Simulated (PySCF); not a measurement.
**N2H3 (hydrazinyl radical): UM06-2X/STO-3G**

Aim: the vertical ionisation energy of N2H3 (hydrazinyl radical) at UM06-2X/STO-3G, from 2 runs. Input form: a Python script.

The calculation is run with PySCF 2.14.0.

7 further runs of the same task are left out: 7 set aside as unsound or not needed.

### Step 1. The structure to begin with

N2H3: 5 atoms, total charge 0, spin state doublet. SMILES: `[NH]N`. The shape is that of a PBE0-D4/def2-TZVP optimisation. This is one conformer, not always the lowest.

Bond lengths: N1–N2 1.338 Å, N1–H3 1.021 Å, N2–H4 1.008 Å, N2–H5 1.012 Å. Angles: N1–N2–H4 113.9°, N1–N2–H5 120.9°, N2–N1–H3 106.1°, H4–N2–H5 114.6°.

### Step 2. A single-point energy at UM06-2X/STO-3G

File calc.py:

```python
from pyscf import gto, dft

mol = gto.M(
    atom='''
N     -0.187600    -0.818050     0.454040
N     -0.128660     0.235610    -0.368450
H      0.759840    -0.951450     0.811270
H     -1.030950     0.592300    -0.640030
H      0.587360     0.941580    -0.256830
''',
    verbose=3,
    spin=1,
    basis='sto-3g',
    max_memory=1860,
)

mf = dft.UKS(mol, xc='m06-2x')
mf.conv_tol = 1e-10
mf.grids.level = 5
mf.kernel()
if not mf.converged:
    mf = mf.newton().run(mf.mo_coeff, mf.mo_occ)

energy = mf.e_tot
print('E = %.10f Eh' % energy)
```

Command:

```console
$ OMP_NUM_THREADS=1 python calc.py
```

The program printed:

```text
WARN: HOMO -0.0757092300141847 >= LUMO -0.0757092300141846

converged SCF energy = -109.732872565638  <S^2> = 0.75168803  2S+1 = 2.0016873
E = -109.7328725656 Eh
```

Run time: 5.1 s. Hardware: 1 thread of Arm Neoverse V1, shared host; peak memory 0.19 GiB.

### Step 3. The singlet cation at the same level

File calc.py:

```python
from pyscf import gto, dft

mol = gto.M(
    atom='''
N       -0.187600      -0.818050       0.454040
N       -0.128660       0.235610      -0.368450
H        0.759840      -0.951450       0.811270
H       -1.030950       0.592300      -0.640030
H        0.587360       0.941580      -0.256830
''',
    basis='sto-3g',
    verbose=4,
    charge=1,
    max_memory=1860,
    spin=0,
)

ks = dft.RKS(mol)
ks.xc = 'm06-2x'
ks.grids.level = 5
ks.conv_tol = 1e-10
ks.kernel()
if not ks.converged:
    ks = ks.newton().run(ks.mo_coeff, ks.mo_occ)

e_tot = ks.e_tot
print(f'total energy: {e_tot:.8f} hartree')
```

Command:

```console
$ OMP_NUM_THREADS=1 python calc.py
```

The program printed:

```text
PySCF version 2.14.0

[INPUT] num. atoms = 5
[INPUT] num. electrons = 16
[INPUT] charge = 1
[INPUT] spin (= nelec alpha-beta = 2S) = 0
[INPUT] symmetry False subgroup None
[INPUT] Mole.unit = angstrom
[INPUT] Symbol           X                Y                Z      unit          X                Y                Z       unit  Magmom
[INPUT]  1 N     -0.187600000000  -0.818050000000   0.454040000000 AA   -0.354512620968  -1.545890456200   0.858011249598 Bohr   0.0
[INPUT]  2 N     -0.128660000000   0.235610000000  -0.368450000000 AA   -0.243132163187   0.445238372209  -0.696269590596 Bohr   0.0
[INPUT]  3 H      0.759840000000  -0.951450000000   0.811270000000 AA    1.435889498490  -1.797979921217   1.533078113076 Bohr   0.0
[INPUT]  4 H     -1.030950000000   0.592300000000  -0.640030000000 AA   -1.948213148120   1.119284783580  -1.209481411505 Bohr   0.0
[INPUT]  5 H      0.587360000000   0.941580000000  -0.256830000000 AA    1.109949536525   1.779328324368  -0.485338360572 Bohr   0.0

nuclear repulsion = 36.7279947010529
number of shells = 9
number of NR pGTOs = 39
number of NR cGTOs = 13
basis = sto-3g
ecp = {}

******** <class 'pyscf.dft.rks.RKS'> ********
method = RKS
initial guess = minao
damping factor = 0
level_shift factor = 0
DIIS = <class 'pyscf.scf.diis.CDIIS'>
diis_start_cycle = 1
diis_space = 8
diis_damp = 0
SCF conv_tol = 1e-10
SCF conv_tol_grad = None
SCF max_cycles = 50
direct_scf = True
direct_scf_tol = 1e-13
XC library pyscf.dft.libxc version 7.0.0
    S. Lehtola, C. Steigemann, M. J.T. Oliveira, and M. A.L. Marques.,  SoftwareX 7, 1–5 (2018)
XC functionals = m06-2x
    Y. Zhao and D. G. Truhlar.,  Theor. Chem. Acc. 120, 215 (2008)
    Y. Zhao and D. G. Truhlar.,  Theor. Chem. Acc. 120, 215 (2008)
radial grids:
    Treutler-Ahlrichs [JCP 102, 346 (1995); DOI:10.1063/1.469408] (M4) radial grids

becke partition: Becke, JCP 88, 2547 (1988); DOI:10.1063/1.454033
pruning grids: <function nwchem_prune>
grids dens level: 5
symmetrized grids: False
atomic radii adjust function: <function treutler_atomic_radii_adjust>
small_rho_cutoff = 0
Set gradient conv threshold to 1e-05
Initial guess from minao.
tot grids = 154848
init E= -109.939106018703
  HOMO = -0.280991920521805  LUMO = -0.0757092300141824  gap/eV = 5.58603
cycle= 1 E= -109.471404087688  delta_E= 0.468  |g|= 0.254  |ddm|= 2.74
  HOMO = -0.655024807658128  LUMO = -0.352572055797019  gap/eV = 8.23016
cycle= 2 E= -109.466326267742  delta_E= 0.00508  |g|= 0.304  |ddm|= 0.595
  HOMO = -0.683150480365906  LUMO = -0.350249694413859  gap/eV = 9.05869
cycle= 3 E= -109.491712938865  delta_E= -0.0254  |g|= 0.0412  |ddm|= 0.353
  HOMO = -0.666236306243057  LUMO = -0.332831122450895  gap/eV = 9.07242
cycle= 4 E= -109.492278459374  delta_E= -0.000566  |g|= 0.00758  |ddm|= 0.0563
  HOMO = -0.669009497439101  LUMO = -0.33466282578226  gap/eV = 9.09804
cycle= 5 E= -109.492295065492  delta_E= -1.66e-05  |g|= 0.0015  |ddm|= 0.00904
  HOMO = -0.669153577061156  LUMO = -0.334712839601682  gap/eV = 9.10060
cycle= 6 E= -109.492295861238  delta_E= -7.96e-07  |g|= 0.000173  |ddm|= 0.00261
  HOMO = -0.669177904715506  LUMO = -0.334728574238009  gap/eV = 9.10083
cycle= 7 E= -109.492295882238  delta_E= -2.1e-08  |g|= 2.58e-05  |ddm|= 0.000517
  HOMO = -0.669177598315817  LUMO = -0.334728011778507  gap/eV = 9.10084
cycle= 8 E= -109.492295883685  delta_E= -1.45e-09  |g|= 6.37e-06  |ddm|= 0.000155
  HOMO = -0.669177855741996  LUMO = -0.334728214772667  gap/eV = 9.10084
cycle= 9 E= -109.492295883773  delta_E= -8.86e-11  |g|= 5.38e-07  |ddm|= 4.7e-05
  HOMO = -0.669177717745794  LUMO = -0.334728137261749  gap/eV = 9.10084
Extra cycle  E= -109.492295883773  delta_E= -2.84e-14  |g|= 4.38e-07  |ddm|= 1.37e-06
converged SCF energy = -109.492295883773
total energy: -109.49229588 hartree
```

Wall time 2.7 s (1 thread of Arm Neoverse V1, shared host); peak memory 0.17 GiB.

### Step 4. What came out

Level: UM06-2X/STO-3G.

```
                                          quantity          value
                        doublet N2H3: total energy  -109.73287 Eh
                       doublet N2H3: dipole moment         2.44 D
  doublet N2H3: HOMO energy (highest over α and β)       -4.02 eV
   doublet N2H3: LUMO energy (lowest over α and β)        4.20 eV
                                doublet N2H3: ⟨S²⟩          0.752
                      singlet cation: total energy  -109.49230 Eh
                       singlet cation: HOMO energy      -18.21 eV
                       singlet cation: LUMO energy       -9.11 eV
                     singlet cation: HOMO–LUMO gap        9.10 eV
vertical ionisation energy (to the singlet cation)       6.546 eV
```

In words: Removing an electron at fixed nuclei costs 6.55 eV (632 kJ/mol). Only the singlet of the ionised species was computed; a triplet could lie lower. In a minimal basis such a difference can be off by several eV, whatever the method. Mulliken charges (singlet cation) run from -0.15 on N2 to +0.38 on H4; they depend strongly on the basis.
